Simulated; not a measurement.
# C₂H₃FN₂: single points with varied inputs

How do the results and run time of C₂H₃FN₂ respond when the settings are drawn wide?

The runs use an electronic-structure code, Gaussian basis; the settings change from run to run.

**1. The relaxed structure**

An earlier PBE0-D4 in a triple-zeta def2 set relaxation fixed the geometry.

8 atoms, charge 0, spin multiplicity 1.

Atoms are counted from 1 here; the program's logs count them from 0.

Bond lengths: N1–C2 1.292 Å, N1–H6 1.010 Å, N1–H7 1.022 Å, C2–C3 1.466 Å, C3–F4 1.342 Å, C3–N5 1.255 Å, N5–H8 1.019 Å. Angles: C2–N1–H6 120.2°, C2–N1–H7 123.3°, H6–N1–H7 116.3°, N1–C2–C3 111.3°, C2–C3–F4 112.4°, C2–C3–N5 124.0°, F4–C3–N5 123.3°, C3–N5–H8 112.3°.

As a file:

```mol
C2H3FN2
  3D, bonds by distance, orders not assigned

  8  7  0  0  0  0  0  0  0  0999 V2000
    0.4629    1.3041    0.4830 N   0  0
    0.7472    0.5527   -0.5293 C   0  0
   -0.1232   -0.6263   -0.5780 C   0  0
   -0.5678   -0.8834   -1.8183 F   0  0
   -0.3486   -1.3739    0.4041 N   0  0
    1.0307    2.1133    0.6898 H   0  0
   -0.2738    1.0845    1.1562 H   0  0
   -0.8351   -2.2281    0.1367 H   0  0
  1  2  8  0
  1  6  8  0
  1  7  8  0
  2  3  8  0
  3  4  8  0
  3  5  8  0
  5  8  8  0
M  END
```

**2. revPBE0/def2-TZVP**

in.yaml reads:

```yaml
crystal:
  periodic: [false, false, false]
  atoms:
    - {symbol: N, position_ang: [0.462943, 1.304125, 0.482953]}
    - {symbol: C, position_ang: [0.747165, 0.552743, -0.529261]}
    - {symbol: C, position_ang: [-0.123239, -0.626330, -0.578046]}
    - {symbol: F, position_ang: [-0.567777, -0.883404, -1.818258]}
    - {symbol: N, position_ang: [-0.348595, -1.373892, 0.404131]}
    - {symbol: H, position_ang: [1.030724, 2.113254, 0.689777]}
    - {symbol: H, position_ang: [-0.273808, 1.084499, 1.156210]}
    - {symbol: H, position_ang: [-0.835114, -2.228095, 0.136694]}
basis:
  gaussian: {orbitals: def2-TZVP}
hamiltonian: {xc: {name: revPBE0}}
```

The run is started by

```sh
$ dft run in.yaml --threads 2 --pin off --events-out ev --progress --plain --max-ram 4352MiB
```

Output:

```text
Functional definition: revPBE0
  name "revPBE0"
  cite "Zhang & Yang, Phys. Rev. Lett. 80, 890 (1998) doi:10.1103/PhysRevLett.80.890"
  cite "Adamo & Barone, J. Chem. Phys. 110, 6158 (1999) doi:10.1063/1.478522"
  cite "Perdew, Burke & Ernzerhof, Phys. Rev. Lett. 77, 3865 (1996) doi:10.1103/PhysRevLett.77.3865"
  parameter a = 0.25
  parameter kappa = 1.245
  parameter beta = 0.06672455060314922
  exchange = (1 - a)*pbe_x(kappa = kappa, mu = beta*pi^2/3) + a*exact_x
  correlation = pbe_c(beta = beta)
958 factors; their error is unknown
mean field evaluation 1: about -7809.8767 eV, gradient 6.0e1 eV
mean field evaluation 2: about -7804.2081 eV, gradient 7.8e1 eV
mean field evaluation 4: about -7816.7212 eV, gradient 3.1e0 eV
mean field evaluation 8: about -7816.7565 eV, gradient 4.4e-1 eV
mean field evaluation 16: about -7816.7568 eV, gradient 3.5e-5 eV
mean field -7816.75680656 eV, -287.2605142532 hartree, gradient 3.4e-5 eV, S^2 0.000000; 0 other end points of the search recorded, 0 dependent functions left out
reference -7816.75683577 eV, -287.2605153264 hartree; 19, 19 occupied and 154, 154 virtual orbitals, 958 factors
Total energy: -7816.75683577 eV, -287.2605153264 hartree
```

Wall time 1.8 s (2 threads of Arm Neoverse V2, shared host); peak memory 0.32 GiB.

**3. B3LYP5/STO-3G**

Set apart from the defaults: charge +1, multiplicity 2.

in.yaml, as its differences from that of step 2:

```diff
@@ -12,3 +12,6 @@
 basis:
-  gaussian: {orbitals: def2-TZVP}
-hamiltonian: {xc: {name: revPBE0}}
+  gaussian: {orbitals: STO-3G}
+total_charge: 1
+magnetization: {spin_polarized: true, initial_magnetization: 1}
+hamiltonian: {xc: {name: B3LYP5}}
+output: {forces: true}
```

The command is unchanged.

Output:

```text
Functional definition: B3LYP5
  name "B3LYP5"
  cite "Stephens, Devlin, Chabalowski & Frisch, J. Phys. Chem. 98, 11623 (1994) doi:10.1021/j100096a001"
  cite "Becke, Phys. Rev. A 38, 3098 (1988) doi:10.1103/PhysRevA.38.3098"
  cite "Lee, Yang & Parr, Phys. Rev. B 37, 785 (1988) doi:10.1103/PhysRevB.37.785"
  cite "Vosko, Wilk & Nusair, Can. J. Phys. 58, 1200 (1980) doi:10.1139/p80-159"
  parameter a0 = 0.2
  parameter ax = 0.72
  parameter ac = 0.81
  exchange = (1 - a0 - ax)*slater_x + ax*b88_x + a0*exact_x
  correlation = (1 - ac)*vwn5_c + ac*lyp_c
394 factors; integrals over basis functions are off by at most 4.2e-5 eV
mean field evaluation 1: about -7696.1870 eV, gradient 2.3e1 eV
mean field evaluation 2: about -7637.7882 eV, gradient 8.2e1 eV
mean field evaluation 4: about -7699.7380 eV, gradient 4.7e0 eV
mean field evaluation 8: about -7699.9479 eV, gradient 3.3e-1 eV
mean field evaluation 16: about -7699.9082 eV, gradient 1.9e-3 eV
mean field evaluation 32: about -7699.7294 eV, gradient 1.6e0 eV
mean field -7699.90824249 eV, -282.9664087262 hartree, gradient 2.2e-5 eV, S^2 0.769281; 4 other end points of the search recorded, 0 dependent functions left out
the calculation of the forces begins
reference -7699.90840405 eV, -282.9664146636 hartree; 19, 18 occupied and 9, 10 virtual orbitals, 394 factors
Total energy: -7699.90840405 eV, -282.9664146636 hartree
Atom 0 at     0.462943     1.304125     0.482953 Å, force     1.028496     1.375378     0.095201 eV/Å
Atom 1 at     0.747165     0.552743    -0.529261 Å, force     0.074051     0.075614     0.385065 eV/Å
Atom 2 at    -0.123239    -0.626330    -0.578046 Å, force    -0.432781    -1.019209    -5.061632 eV/Å
Atom 3 at    -0.567777    -0.883404    -1.818258 Å, force    -0.346946    -0.104005    -1.857900 eV/Å
Atom 4 at    -0.348595    -1.373892     0.404131 Å, force     1.488605    -0.212616     4.847315 eV/Å
Atom 5 at     1.030724     2.113254     0.689777 Å, force     1.344289     2.266530     0.678601 eV/Å
Atom 6 at    -0.273808     1.084499     1.156210 Å, force    -1.439577    -0.461776     1.266605 eV/Å
Atom 7 at    -0.835114    -2.228095     0.136694 Å, force    -1.716136    -1.919917    -0.353255 eV/Å
Dipole moment:     0.167818     0.736786     0.428881 e Å
```

It took 1.3 s on 2 threads of Arm Neoverse V2, shared host.

Largest force 5.181 eV/Å, ⟨S²⟩ 0.769.

**4. r2SCAN50/STO-3G**

Set apart from the defaults: multiplicity 3, atoms shaken by 0.15 Å, D3(BJ) with three-body dispersion.

in.yaml reads:

```yaml
crystal:
  periodic: [false, false, false]
  atoms:
    - {symbol: N, position_ang: [0.649429, 1.328647, 0.383167]}
    - {symbol: C, position_ang: [0.653455, 0.478064, -0.789418]}
    - {symbol: C, position_ang: [-0.187680, -0.758731, -0.514298]}
    - {symbol: F, position_ang: [-0.425203, -0.993118, -2.050147]}
    - {symbol: N, position_ang: [-0.322894, -1.275614, 0.517340]}
    - {symbol: H, position_ang: [1.076655, 2.195039, 0.806924]}
    - {symbol: H, position_ang: [-0.431913, 1.429613, 1.109664]}
    - {symbol: H, position_ang: [-1.056060, -2.071282, -0.169528]}
basis:
  gaussian: {orbitals: STO-3G}
magnetization: {spin_polarized: true, initial_magnetization: 2}
hamiltonian: {xc: {name: r2SCAN50}, dispersion: d3bjatm}
output: {forces: true}
```

The command is unchanged.

Output:

```text
Functional definition: r2SCAN50
  name "r2SCAN50"
  cite "Bursch, Neugebauer, Ehlert & Grimme, J. Chem. Phys. 156, 134105 (2022) doi:10.1063/5.0086040"
  cite "Furness, Kaplan, Ning, Perdew & Sun, J. Phys. Chem. Lett. 11, 8208 (2020) doi:10.1021/acs.jpclett.0c02405"
  cite "Furness, Kaplan, Ning, Perdew & Sun, J. Phys. Chem. Lett. 11, 9248 (2020) doi:10.1021/acs.jpclett.0c03077"
  parent r2scan
  parameter a = 0.5
  parameter k0 = 0.174
  parameter k1 = 0.065
  parameter a1 = 4.9479
  exchange = (1 - a)*r2scan_x(k0 = k0, k1 = k1, a1 = a1) + a*exact_x
  correlation = r2scan_c
397 factors; integrals over basis functions are off by at most 3.6e-5 eV
mean field evaluation 1: about -7696.1947 eV, gradient 2.1e1 eV
mean field evaluation 2: about -7697.5792 eV, gradient 2.0e1 eV
mean field evaluation 4: about -7699.9878 eV, gradient 1.5e0 eV
mean field evaluation 8: about -7700.0964 eV, gradient 1.2e-1 eV
mean field evaluation 16: about -7700.0969 eV, gradient 7.7e-4 eV
mean field -7700.09690881 eV, -282.9733420855 hartree, gradient 3.1e-5 eV, S^2 2.020730; 0 other end points of the search recorded, 0 dependent functions left out
the calculation of the forces begins
reference -7700.09691172 eV, -282.9733421926 hartree; 20, 18 occupied and 8, 10 virtual orbitals, 397 factors
Total energy: -7700.14192750 eV, -282.9749964919 hartree
Atom 0 at     0.649429     1.328647     0.383167 Å, force    -5.354611     1.044838     5.051488 eV/Å
Atom 1 at     0.653455     0.478064    -0.789418 Å, force    -1.573135     1.884559     4.057430 eV/Å
Atom 2 at    -0.187680    -0.758731    -0.514298 Å, force     6.434102    10.955148   -20.894689 eV/Å
Atom 3 at    -0.425203    -0.993118    -2.050147 Å, force    -0.498937    -1.024469     5.824640 eV/Å
Atom 4 at    -0.322894    -1.275614     0.517340 Å, force    -7.219559   -11.793530     8.398563 eV/Å
Atom 5 at     1.076655     2.195039     0.806924 Å, force     1.077557    -0.991618    -2.366389 eV/Å
Atom 6 at    -0.431913     1.429613     1.109664 Å, force     5.046599    -1.437625    -4.658450 eV/Å
Atom 7 at    -1.056060    -2.071282    -0.169528 Å, force     2.087983     1.362695     4.587408 eV/Å
Dipole moment:    -0.142571     0.219268     0.061677 e Å
```

It took 1.8 s on 2 threads of Arm Neoverse V2, shared host.

Largest force 24.454 eV/Å, dipole 1.29 D, ⟨S²⟩ 2.021.

**5. SPW92/def2-TZVPP**

Set apart from the defaults: multiplicity 3, finite nuclei, a point charge of 2.00 e beside it, the search for lower states set to full.

in.yaml reads:

```yaml
crystal:
  periodic: [false, false, false]
  atoms:
    - {symbol: N, position_ang: [0.462943, 1.304125, 0.482953]}
    - {symbol: C, position_ang: [0.747165, 0.552743, -0.529261]}
    - {symbol: C, position_ang: [-0.123239, -0.626330, -0.578046]}
    - {symbol: F, position_ang: [-0.567777, -0.883404, -1.818258]}
    - {symbol: N, position_ang: [-0.348595, -1.373892, 0.404131]}
    - {symbol: H, position_ang: [1.030724, 2.113254, 0.689777]}
    - {symbol: H, position_ang: [-0.273808, 1.084499, 1.156210]}
    - {symbol: H, position_ang: [-0.835114, -2.228095, 0.136694]}
basis:
  gaussian: {orbitals: def2-TZVPP, nuclear_model: gaussian, point_charges: [{charge: 2.00, position_ang: [5.514, -0.830, -0.794]}]}
magnetization: {spin_polarized: true, initial_magnetization: 2}
hamiltonian: {xc: {name: SPW92}}
scf: {lower_state_search: full}
```

Same command.

Output:

```text
Functional definition: SPW92
  name "SPW92"
  cite "Dirac, Proc. Camb. Phil. Soc. 26, 376 (1930) doi:10.1017/S0305004100016108"
  cite "Slater, Phys. Rev. 81, 385 (1951) doi:10.1103/PhysRev.81.385"
  cite "Perdew & Wang, Phys. Rev. B 45, 13244 (1992) doi:10.1103/PhysRevB.45.13244"
  exchange = slater_x
  correlation = pw_c
1003 factors; their error is unknown
mean field evaluation 1: about -7745.1176 eV, gradient 5.8e1 eV
mean field evaluation 2: about -7698.3583 eV, gradient 1.0e2 eV
mean field evaluation 4: about -7757.8161 eV, gradient 9.4e0 eV
mean field evaluation 8: about -7758.1917 eV, gradient 3.3e-1 eV
mean field evaluation 16: about -7758.1791 eV, gradient 5.9e-4 eV
mean field evaluation 32: about -7741.2836 eV, gradient 5.7e1 eV
mean field evaluation 64: about -7758.1791 eV, gradient 2.8e-2 eV
mean field -7758.17908411 eV, -285.1078226582 hartree, gradient 2.3e-5 eV, S^2 2.004512; 6 other end points of the search recorded, 0 dependent functions left out
reference -7758.17911377 eV, -285.1078237483 hartree; 20, 18 occupied and 177, 179 virtual orbitals, 1003 factors
Total energy: -7758.17911377 eV, -285.1078237483 hartree
```

Wall time 5 s (2 threads of Arm Neoverse V2, shared host); peak memory 0.47 GiB.

⟨S²⟩ 2.005.

[end of part 1 of 2]
